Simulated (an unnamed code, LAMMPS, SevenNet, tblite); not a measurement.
**Zinc-blende ZnSe, bulk modulus**

Reference value: 62.4 GPa (measured, temperature not stated, not corrected to a static lattice, our sources range from 62.4 to 69.3; as tabulated in Toher et al. (2017), arXiv:1611.05714).

| level (code) | value (GPa) | cell (Å³/atom) |
|---|---|---|
| ionic model grunwald2012 (rigid ions, LAMMPS) | 65.0 | 25.07 |
| GFN1-xTB (tblite) | 44.8 | 25.26 |
| SevenNet-l3i5 | 58.0 | 23.64 |
| LDA (unnamed code) | [?] | 21.57 |
| PBE (unnamed code) | [?] | 23.55 |
| r²SCAN (unnamed code) | 65.3 | 22.73 |
| HSE06 (unnamed code) | 62.1 | 23.16 |
| PBE0 (unnamed code) | [?] | 23.09 |
| Hartree–Fock (unnamed code) | 57.8 | 25.25 |

### Question
What belongs in the gaps?

### Answer

- LDA (unnamed code), value (GPa): 71.6
- PBE (unnamed code), value (GPa): 56.7
- PBE0 (unnamed code), value (GPa): 63.1

Differences against the reference: ionic model grunwald2012 +4.2 %, GFN1-xTB -28 %, SevenNet-l3i5 -7.1 %, LDA +14.7 %, PBE -9.1 %, r²SCAN +4.6 %, HSE06 -0.5 %, PBE0 +1.1 %, Hartree–Fock -7.4 %.

Leaving aside ionic model grunwald2012 (such potentials are often fitted to it): The reference's temperature isn't stated, so close values are not ranked against it. Off by more than 28 %, or 39 % on the side where a correction would as a rule narrow the miss (bounds picked here): GFN1-xTB (-28 %).

The reference isn't brought to a static lattice, while the calculations are for one, so the differences are not the levels' errors alone. A static lattice is as a rule stiffer than a warm one, by over a tenth in soft solids.  GFN1-xTB: the method was fitted mainly to molecules. GFN1-xTB: the run uses a supercell at the zone centre in place of a k mesh. Hartree–Fock, GFN1-xTB and the ionic model give clearly larger cells than the other levels, in the same zinc-blende structure. Each level is taken at its own relaxed cell. Cutoffs and k meshes differ between the levels. The unnamed code's density-functional and Hartree–Fock values are scalar-relativistic unless marked +SOC, with PAW data made under PBE.

Empirical potentials (ionic model grunwald2012) are fitted to chosen data: where that held the value shown, agreement is built in, and what lay outside the fit can be far off. Machine-learned potentials (SevenNet-l3i5) are trained on DFT data: a solid inside that data is no test of them.

Differences are worked out from the printed values.
